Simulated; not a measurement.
Co, first-principles data

Co:
```xyz
2
Lattice="2.4559 0.0000 0.0000 -1.2280 2.1269 0.0000 0.0000 0.0000 3.9678" Properties=species:S:1:pos:R:3 pbc="T T T"
Co     1.2280     0.7090     0.9919
Co     0.0000     1.4179     2.9758
```
The run is spin-polarised; directions of the spins, atom by atom: ↑ ↑.

Space group P6_3/mmc (No. 194), hcp (Mg type); conventional cell a = 2.456 Å, b = 2.456 Å, c = 3.968 Å, α = 90.00°, β = 90.00°, γ = 120.00°.

Method: the unnamed program at the PBEsol level (PAW). Structure relaxed to zero pressure with the same functional. Other levels are named where they apply.

### Cell and energy

```yaml
volume_per_atom: 10.36 Å³
density: 9.44 g/cm³
```

### Electronic structure

```yaml
electronic_character: metallic (no gap)
Density of states at the Fermi level: 0.82 states/eV per atom (mean over ±0.08 eV)
```

### Magnetism

```yaml
magnetic_order: ferromagnetic
net_moment: 1.56 μB per atom
```

### Mechanics

```yaml
Bulk modulus (Birch–Murnaghan fit): 243 GPa
Pressure derivative B′: 5.0
Elastic constants (relaxed ions, GPa): C11 = 412, C12 = 192, C13 = 130, C33 = 462, C44 = 109
mechanical_stability: stable (all eigenvalues of C positive)
hill_bulk_and_shear_moduli: 243 and 119 GPa
Young's modulus: 308 GPa
Poisson's ratio: 0.29
debye_temperature_from_the_elastic_constants: 542 K
```

Measured values beside these (the calculation is for a static lattice, so differences also hold thermal and zero-point effects unless the basis says static lattice):

| quantity | measured | PBEsol | basis and source |
|---|---|---|---|
| V (Å³/atom) | 10.96 | 10.36 | static lattice; 0 K; as given in K. Lejaeghere, V. Van Speybroeck, G. Van Oost et al., Critical reviews in solid state and materials sciences (2013), arXiv:1204.2733 |
| B₀ (GPa) | 193 | 243 | static lattice; 0 K; zero-point energy and finite temperature contributions removed; as given in Vázquez-Parga, Fernández-Martínez, Viñes, J. Chem. Theory Comput. (2023), doi:10.1021/acs.jctc.3c00612 |
| C11 (GPa) | 306 | 412 | temperature not stated; as given in Gerd Steinle-Neumann, Lars Stixrude, Ronald E. Cohen, Physical review. B, Condensed matter (1999), arXiv:cond-mat/9904431 |
| C12 (GPa) | 165 | 192 | temperature not stated; as given in Gerd Steinle-Neumann, Lars Stixrude, Ronald E. Cohen, Physical review. B, Condensed matter (1999), arXiv:cond-mat/9904431 |
| C13 (GPa) | 102 | 130 | temperature not stated; as given in Gerd Steinle-Neumann, Lars Stixrude, Ronald E. Cohen, Physical review. B, Condensed matter (1999), arXiv:cond-mat/9904431 |
| C33 (GPa) | 357 | 462 | temperature not stated; as given in Gerd Steinle-Neumann, Lars Stixrude, Ronald E. Cohen, Physical review. B, Condensed matter (1999), arXiv:cond-mat/9904431 |
| C44 (GPa) | 75.0 | 109 | temperature not stated; as given in Gerd Steinle-Neumann, Lars Stixrude, Ronald E. Cohen, Physical review. B, Condensed matter (1999), arXiv:cond-mat/9904431 |

The cell was relaxed with PBEsol under the symmetry of its start. Magnetic state: ferromagnetic, chosen from 5 collinear starts compared on coarse meshes (ties went to the first, and starts can fall back to one state), not a proven ground state. Textbook magnetic order: ferromagnetic. As this level gives no gap, shear constants depend on the k-mesh and smearing (Fermi–Dirac, 0.1 eV here). Axis ratios of metals converge slowly with the k-mesh, so a and c are less sure than the volume. On the denser mesh and wider smearing of the elastic run this cell carries a stress of 0.5 GPa.

Potentials: the earlier of the program's two PAW sets. The files were generated under PBE; for other functionals the program regenerates the frozen cores, and for LDA and PBEsol the local potential too.
